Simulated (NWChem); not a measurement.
**One shape, several levels: H2O2 (SMILES OO)**

We compute a comparison of 3 runs (TPSS/def2-TZVPP, PBE0/def2-SVP, BLYP/def2-TZVPP) of H2O2. 

The calculation is run with NWChem 7.3.0.

**What is known from experiment.**

Hydrogen peroxide is a twisted chain in which a single O–O bond joins two hydroxyl groups turned out of a common plane. In the gas the O–O bond is 1.4518 ± 0.0006 Å long and the O–H bond 0.962 ± 0.001 Å, with an H–O–O angle of 100.0 ± 0.1° and a dihedral angle of 113.7 ± 0.2° [2]. These are equilibrium parameters, fitted to the rotational constants of HOOH, HOOD and DOOD after coupled-cluster corrections for vibration [2]. They can be compared directly with a computed minimum, though they are not wholly independent of theory.

The measured rotational constants describe the vibrating molecule. For the ground state of HOOH, A, B and C are 301730.35, 26168.41 and 25158.11 MHz, and for DOOD 165084.51, 23328.73 and 22018.50 MHz, all quoted from earlier work [2]. Vibrational averaging places them below the constants of the static equilibrium structure, so a calculation at the minimum should give larger ones.

The two hydroxyl groups can also tunnel through the trans barrier between mirror-image forms, which splits the ground state. In HOOD, studied by submillimetre and far-infrared spectroscopy in a flowing gas of mixed isotopologues at room temperature, the splitting is 173461.54 ± 0.02 MHz [2], or roughly 6 cm⁻¹. The fit includes interaction between the two sublevels and gives each its own constants: A, B and C are 212836.71, 24848.38 and 23397.99 MHz in the lower, and 212665.34, 24812.97 and 23447.92 MHz in the upper, with fit uncertainties below 0.1 MHz [2]. A static calculation has no such splitting; it appears only when the torsional motion is solved on the potential. It also depends strongly on isotope, and in HOOH is roughly twice as large.

The infrared bands belong to H₂O₂ in ices and are doubtful as frequencies of the free molecule. After electron-irradiated water ice had been warmed to 170 K and most of the water had sublimed, the residue showed the asymmetric bend at 1389 cm⁻¹, the symmetric bend at 1454 cm⁻¹ and their combination at 2848 cm⁻¹ [3]. In the crystalline water ice at 12 K the combination band lay at 2851 ± 2 cm⁻¹ and was about 45 cm⁻¹ wide [3]. Hydrogen bonding stiffens the bends, the asymmetric one most, and so puts them well above their gas-phase positions. H₂¹⁸O₂, formed at 10 K in an ice grown from acetylene, ¹⁸O₂ and hydrogen atoms, absorbed at 832 and 1384 cm⁻¹ in reflection–absorption spectra [1]; the lower band is probably the O–O stretch.

Sources

[1] "Formation of complex molecules in translucent clouds: Acetaldehyde, vinyl alcohol, ketene, and ethanol via nonenergetic processing of C2H2 ice" (2020, arXiv:2002.06971)
[2] "Accidental Interaction in the Torsional Spectrum of Singly Deuterated Hydrogen Peroxide HOOD" (2021, arXiv:2105.09186)
[3] "Formation of Hydrogen, Oxygen, and Hydrogen Peroxide in Electron Irradiated Crystalline Water Ice" (2005, arXiv:astro-ph/0511548)

This is context; the session makes no direct comparison.

## 1. The molecule

The species is H2O2 (4 atoms), meant as a singlet with charge 0. SMILES: `OO`. The coordinates come from a PBE0-D4/def2-TZVP relaxation.

Bond lengths: O1–O2 1.426 Å, O1–H3 0.965 Å, O2–H4 0.965 Å. Angles: O1–O2–H4 101.1°, O2–O1–H3 101.1°.

## 2. Energy and forces at TPSS/def2-TZVPP (run 1)

File m1.xyz:

```xyz
4

O     -0.486800    -0.581100     0.030600
O      0.048300     0.728400     0.206900
H      0.186400    -1.117000     0.467400
H      0.252100     0.969800    -0.704900
```

File m1.nw:

```
start m1
memory stack 880 mb heap 220 mb global 1100 mb
charge 0
geometry units angstroms noautosym nocenter noautoz
  load format xyz m1.xyz
end
basis spherical bse
  * library def2-TZVPP
end
dft
  xc xtpss03 ctpss03
  grid fine
  convergence energy 1e-08
  iterations 100
  mulliken
  print low
end
task dft gradient
```

Command:

```console
nwchem m1.nw > m1.out
```

The log of the run:

```text
[...]
 d= 0,ls=0.0,diis     1   -151.6010777826 -1.89D+02  5.41D-03  4.48D-01     1.3
[...]
 d= 0,ls=0.0,diis     8   -151.6349579394 -2.00D-10  3.20D-07  2.96D-09     8.7
         Total DFT energy =     -151.634957939433
      One electron energy =     -282.381075254656
           Coulomb energy =      111.354882032333
    Exchange-Corr. energy =      -17.891886191338
 Nuclear repulsion energy =       37.283121474229
[...]
      Total Density - Mulliken Population Analysis
     ---------------------------------------------
    Atom       Charge   Shell Charges
 -----------   ------   -------------------------------------------------------
    1 O    8     8.23   0.79  1.18  0.62  0.92  0.33  1.85  1.77  0.73  0.00  0.03  0.00
    2 O    8     8.23   0.79  1.18  0.62  0.92  0.33  1.85  1.77  0.73  0.00  0.03  0.00
    3 H    1     0.77   0.27  0.38  0.04  0.02  0.06  0.01
    4 H    1     0.77   0.27  0.38  0.04  0.02  0.06  0.01
[...]
                         DFT ENERGY GRADIENTS
    atom               coordinates                        gradient
                 x          y          z           x          y          z
   1 O      -0.919919  -1.098120   0.057826    0.014899   0.018468   0.006415
   2 O       0.091274   1.376476   0.390984   -0.007470  -0.020954  -0.010431
   3 H       0.352245  -2.110824   0.883258   -0.005576   0.004443  -0.003410
   4 H       0.476400   1.832656  -1.332068   -0.001853  -0.001957   0.007427
 Task  times  cpu:       12.0s     wall:       12.0s
 Total times  cpu:       12.1s     wall:       12.1s
```

Wall time 13 s (1 thread of Intel Xeon Platinum 8488C (Sapphire Rapids), shared host); peak memory 0.12 GiB.

## 3. Energy and gradient at PBE0/def2-SVP (run 2)

File input.nw:

```
START input
TITLE "H2O2"
memory 2200 mb

GEOMETRY units angstrom noautosym nocenter noautoz
 O    -0.486800   -0.581100    0.030600
 O     0.048300    0.728400    0.206900
 H     0.186400   -1.117000    0.467400
 H     0.252100    0.969800   -0.704900
END

BASIS spherical bse
 * library def2-SVP
END

DFT
 xc pbe0
 mult 1
 grid xfine
 convergence energy 1e-08
 maxiter 100
 mulliken
 print medium
END

TASK dft gradient
```

Command:

```console
nwchem input.nw > input.out
```

The log of the run:

```text
[...]
          Wavefunction type:  closed shell.
          No. of atoms     :     4
          No. of electrons :    18
[...]
          Charge           :     0
          Spin multiplicity:     1
[...]
          AO basis - number of functions:    38
[...]
              XC Information
              --------------
                         PBE0 Method XC Functional
                     Hartree-Fock (Exact) Exchange  0.250
          PerdewBurkeErnzerhof Exchange Functional  0.750
            Perdew 1991 LDA Correlation Functional  1.000 local
           PerdewBurkeErnz. Correlation Functional  1.000 non-local
[...]
 d= 0,ls=0.0,diis     1   -151.2372495341 -1.89D+02  1.14D-02  2.68D-01     0.6
[...]
 d= 0,ls=0.0,diis     7   -151.2637750751 -1.98D-09  7.21D-07  3.56D-10     3.5
         Total DFT energy =     -151.263775075103
      One electron energy =     -282.219847007022
           Coulomb energy =      111.384680382302
    Exchange-Corr. energy =      -17.711729924612
 Nuclear repulsion energy =       37.283121474229
[...]
  wavefunction    = closed shell
                         DFT ENERGY GRADIENTS
    atom               coordinates                        gradient
                 x          y          z           x          y          z
   1 O      -0.919919  -1.098120   0.057826   -0.000175  -0.005660   0.001148
   2 O       0.091274   1.376476   0.390984    0.001742   0.005142  -0.001988
   3 H       0.352245  -2.110824   0.883258   -0.001544   0.000941  -0.001403
   4 H       0.476400   1.832656  -1.332068   -0.000023  -0.000422   0.002244
[...]
```

It took 5.1 s on 1 thread of Intel Xeon Platinum 8488C (Sapphire Rapids), shared host; peak memory 0.12 GiB.

## 4. Energy and forces at BLYP/def2-TZVPP (run 3)

File input.nw:

```
start input
title "H2O2"
memory total 2200 mb

geometry noautosym nocenter noautoz
  O     -0.486800    -0.581100     0.030600
  O      0.048300     0.728400     0.206900
  H      0.186400    -1.117000     0.467400
  H      0.252100     0.969800    -0.704900
end

basis spherical bse
  * library def2-TZVPP
end

dft
  xc becke88 lyp
  mult 1
  grid fine
  convergence energy 1e-08
  maxiter 100
  mulliken
end

task dft gradient
```

Command:

```console
nwchem input.nw > input.out
```

The log of the run:

```text
[...]
          Wavefunction type:  closed shell.
          No. of atoms     :     4
          No. of electrons :    18
[...]
          Charge           :     0
          Spin multiplicity:     1
[...]
          AO basis - number of functions:    90
[...]
              XC Information
              --------------
                    Becke 1988 Exchange Functional  1.000
              Lee-Yang-Parr Correlation Functional  1.000
[...]
 d= 0,ls=0.0,diis     1   -151.5606277675 -1.89D+02  6.11D-03  6.94D-01     1.1
[...]
 d= 0,ls=0.0,diis     8   -151.6023787837 -1.32D-10  4.31D-07  5.83D-09     7.1
         Total DFT energy =     -151.602378783714
      One electron energy =     -282.347944881163
           Coulomb energy =      111.315791823850
    Exchange-Corr. energy =      -17.853347200630
 Nuclear repulsion energy =       37.283121474229
[...]
  wavefunction    = closed shell
                         DFT ENERGY GRADIENTS
    atom               coordinates                        gradient
                 x          y          z           x          y          z
   1 O      -0.919919  -1.098120   0.057826    0.019097   0.023959   0.007707
   2 O       0.091274   1.376476   0.390984   -0.009315  -0.027236  -0.012998
   3 H       0.352245  -2.110824   0.883258   -0.007076   0.006831  -0.004606
   4 H       0.476400   1.832656  -1.332068   -0.002705  -0.003555   0.009897
[...]
```

Wall time 11 s (1 thread of Intel Xeon Platinum 8488C (Sapphire Rapids), shared host); peak memory 0.12 GiB.

## 5. All runs side by side

```tsv
run	level	integration grid	energy (Eh)	largest force (eV/Å)	wall time
1	TPSS/def2-TZVPP	fine	-151.634958	1.264	13 s
2	PBE0/def2-SVP	xfine	-151.263775	0.297	5.1 s
3	BLYP/def2-TZVPP	fine	-151.602379	1.625	11 s
```

## 6. What came out

| quantity | value |
| --- | --- |
| run 3: total energy | -151.60238 Eh |
| run 3: dipole moment | 1.76 D |
| run 3: HOMO energy | -6.17 eV |
| run 3: LUMO energy | -0.72 eV |
| run 3: HOMO–LUMO gap | 5.45 eV |
| run 3: largest force on an atom | 1.625 eV/Å |

**Reading.** Totals of different functionals can't be ranked against each other. All runs together took 29 s, the longest 13 s.
